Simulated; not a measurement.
Y, first-principles data

Y:
Space group P6₃/mmc (No. 194); a = 3.5433 Å, b = 3.5433 Å, c = 5.5045 Å, α = 90.00°, β = 90.00°, γ = 120.00°

```
atom  site  symmetry       x       y       z
----  ----  --------  ------  ------  ------
Y       2d      -6m2  0.6667  0.3333  0.2500
```

Space group P6_3/mmc (No. 194), hcp (Mg type); conventional cell a = b = 3.543 Å, c = 5.505 Å, α = β = 90.00°, γ = 120.00°.

Method: DFT-LDA with PAW potentials. Structure relaxed to zero pressure with the same functional. Other levels are named where they apply.

**Cell and energy**

```
Quantity             Result
---------------  ----------
Volume per atom    29.92 Å³
Density          4.93 g/cm³
```

**Electronic structure**

```
Property                                                                    Value
------------------------------------  -------------------------------------------
Electronic character                                            metallic (no gap)
Density of states at the Fermi level  2.1 states/eV per atom (mean over ±0.08 eV)
```

Measured values beside these (the calculation is for a static lattice, so differences also hold thermal and zero-point effects unless the basis says static lattice):

```tsv
quantity	measured	LDA	basis and source
V (Å³/atom)	32.95	29.92	static lattice; 0 K; as given in K. Lejaeghere, V. Van Speybroeck, G. Van Oost et al., Critical reviews in solid state and materials sciences (2013), arXiv:1204.2733
```

The LDA relaxation kept the symmetry of its start. No spin polarisation was allowed. Axis ratios of metals converge slowly with the k-mesh, so a and c are less sure than the volume. Spin–orbit coupling is left out wherever it is not named.

Potentials: the later of the program's two PAW sets.
